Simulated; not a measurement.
P (black phosphorus, Cmce) at seven volumes, plane-wave PAW PBE, shape and atoms relaxed at each. One row is withheld.

```
V (Å³/atom)  P (GPa)
-----------  -------
19.419          1.23
20.059          0.73
20.699          0.30
21.340          0.00
21.980         -0.17
22.620         -0.27
23.260             ?
```

Task: Fit the shown pressures and predict the withheld one.

Result: P = (3/2)B₀(x^(7/2) − x^(5/2))[1 + (3/4)(B′ − 4)(x − 1)] with x = (V₀/V)^(2/3). Least squares on the six rows gives V₀ = 21.402 Å³/atom, B₀ = 7.4 GPa, B′ = 12.53. At V = 23.260, x = 0.9460 and P = -0.34 GPa. The run itself gave -0.32 GPa.

Symmetry was held in the PBE relaxation. The volume lies 12 % above the measured one (temperature not stated; as given in S. Appalakondaiah, G. Vaitheeswaran, S. Lebègue et al., Physical Review B (2012), arXiv:1211.3512). A crystal of weakly bound layers computed without a dispersion correction: the cell and the soft elastic constants depend strongly on that.

Potentials: the later of the program's two PAW sets.
